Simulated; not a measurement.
# Lattice thermal conductivity in thin layers

A high bulk conductivity often rests on phonons with long mean free paths, and thin layers cut exactly those.

GaAs serves as the reference. Boundaries 500 nm apart add a scattering rate |v|/L to each mode. Flux 2 GW/m² across the layer. Film κ is a mean over directions, like bulk κ. In the layered crystals CdCl2 and WTe2 heat flows far less well across the sheets than along them, so a film with its sheets parallel to its surfaces would have a lower κ and a larger temperature drop than listed.

Data:

Where the numbers come from: bulk κ: LDA, phonon Boltzmann equation with three-phonon and isotope scattering, 300 K, full solution, mean over directions; bulk κ by relaxation time, film κ, the median mean free path: LDA, phonon Boltzmann equation with three-phonon and isotope scattering, 300 K, relaxation-time approximation.

Working rules: share kept = film value/bulk value, both by relaxation time; drop = flux × thickness/κ; relative value = κ_film/κ_film,ref.

```
crystal                        bulk κ (W/(m·K))  bulk κ, relaxation time (W/(m·K))  κ at 500 nm (W/(m·K))  median mean free path (nm)  measured κ near 300 K (W/(m·K))  share kept (%)  temperature drop (K)  film κ (relative)
-----------------------------  ----------------  ---------------------------------  ---------------------  --------------------------  -------------------------------  --------------  --------------------  -----------------
CdCl2 (R-3m)                                2.9                                2.5                    2.3                          17                                –              92                   430              0.082
WTe2 (P6₃/mmc, hP6)                          28                                 26                     17                         240                                –              65                    59               0.61
ZnS (zinc blende)                            69                                 68                     33                         570                               27              49                    30               1.18
CdS (wurtzite)                               21                                 19                     13                         150                               16              68                    77               0.46
PbTe (rock salt)                            3.8                                3.0                    2.9                         9.4                                –              97                   340              0.104
GaAs (zinc blende), reference                44                                 42                     28                         200                                –              67                    36               1.00
MgS (zinc blende)                            32                                 28                     23                          41                                –              82                    43               0.82
CdSe (zinc blende)                           17                                 16                    9.9                         280                                –              62                   100               0.35
ZnSe (zinc blende)                           24                                 23                     16                         200                               19              70                    63               0.57
CdTe (zinc blende)                           10                                9.9                    6.2                         250                             7.50              63                   160               0.22
```

Runs started from generated or typed cells of the structure named: ZnS; CdS; PbTe; GaAs; CdSe; ZnSe; CdTe. No claim is made that these are known or stable phases: WTe2 (P6₃/mmc, hP6). Over 15 meV/atom above the lowest phase of their formula at hand: MgS (31 meV/atom, r²SCAN). Spin–orbit coupling is left out unless named. LDA has no dispersion term, so the spacing of layers, chains or molecules in CdCl2, WTe2 (P6₃/mmc, hP6) can be off by several percent.

Worked example:

Worked for CdS:

share kept: 100 × 13/19 = 68 %; temperature drop: 2 GW/m² × 500 nm/13 = 77 K; relative film κ: 13/28 = 0.46.

Result:

In order of relative film κ, highest first: ZnS (1.18 ± 0.21) ≈ GaAs (1.00 ± 0.18) ≈ MgS (0.82 ± 0.15), WTe2 (P6₃/mmc, hP6) (0.61 ± 0.11) ≈ ZnSe (0.57 ± 0.10) ≈ CdS (0.46 ± 0.083), CdSe (0.35 ± 0.064), CdTe (0.22 ± 0.040), PbTe (0.104 ± 0.019) ≈ CdCl2 (0.082 ± 0.015). The ± follows from allowances picked for this note (film κ 15 %, 10 % for the model), carried to first order and added in quadrature, each row's own inputs moving alone; ≈ joins neighbours closer than their two ± added in quadrature. At the edge of that rule, so that a last digit could turn the call: CdS and CdSe. On this figure 0 of 9 candidates do clearly better than the reference.

The usual expectation is that bulk κ rises with the median mean free path (κ is heat capacity times speed times path, and the path varies most). These rows show that weakly (rank correlation 0.45 over 10 rows).

Bulk κ, computed minus measured: ZnS +156 %, CdS +31 %, ZnSe +26 %, CdTe +33 %. These misses are larger than the allowances behind the ±, so the order above is one of computed values, and the first place of ZnS in particular may not hold for real films.

Caveats:

Four-phonon, defect and interface scattering are left out, and supercells and meshes follow a common rule, not a convergence test for each crystal. Values belong to the structures named, which need not be the stable ones; other polymorphs differ. The rows are a sample and no shortlist: familiar crystals first, some related and some not, whatever their agreement with measurement; tables with many equal figures were not kept. As a rule kept out of such tables: 4f compounds, open-shell compounds run without a Hubbard term, cells found unstable in the tests at hand, cells close to a higher symmetry, and runs set to a pressure or over 12 % in volume from the crystal's fullest run. A dash marks a value that is not given here.

A measured value of the kinds listed is shown where the reference table holds a checked lead value of that kind for the structure, not marked there as doubtful, approximate or recalled, whatever its agreement with ours; values from the Materials Project, the COD, web pages and sources after 2024 are not used, and direct gaps only where our runs find the gap direct. Sources of the measured entries: ZnS κ (lattice; room temperature; 300 K), CdS κ (lattice; room temperature; 300 K), ZnSe κ (lattice; room temperature; 300 K), CdTe κ (lattice; room temperature; 300 K), as given in Toher et al. 2017, arXiv:1611.05714. Differences from them hold thermal and zero-point effects unless the basis says static lattice.
